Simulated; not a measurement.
ZnTe (zinc blende, F-43m), PBE in a plane-wave PAW code, all energies at zero smearing, with the estimated change up to a 700 eV cutoff added, with one set of potentials and settings (totals compare only within such a set). Cell of 2 atoms (1 Zn, 1 Te): -10299.928 eV.

| element | reference phase | E (eV/atom) |
|---|---|---|
| Zn | C2/m, 3 atoms in the cell | -3319.0295 |
| Te | P3_221, 3 atoms in the cell | -6979.9590 |

Formation energy per atom, worked out: (-10299.928 − 1×(-3319.0295) − 1×(-6979.9590))/2 = -0.470 eV/atom (-45 kJ per mol of atoms), at 0 K, without zero-point energy or fitted corrections.

Measured, for comparison: ΔH_f (eV/atom) -0.61 [room temperature; 298 K; as given in Yubo Zhang, Daniil A. Kitchaev, Julia Yang et al., npj Computational Materials (2018), doi:10.1038/s41524-018-0065-z] against -0.47. The calculation is for a static lattice.

The PBE relaxation kept the symmetry of its start. The references are the lowest solids computed at this level, not always the standard phases. Scalar-relativistic: spin–orbit coupling is off unless named, which matters more the heavier the elements.

Potentials: the later of the program's two PAW sets.
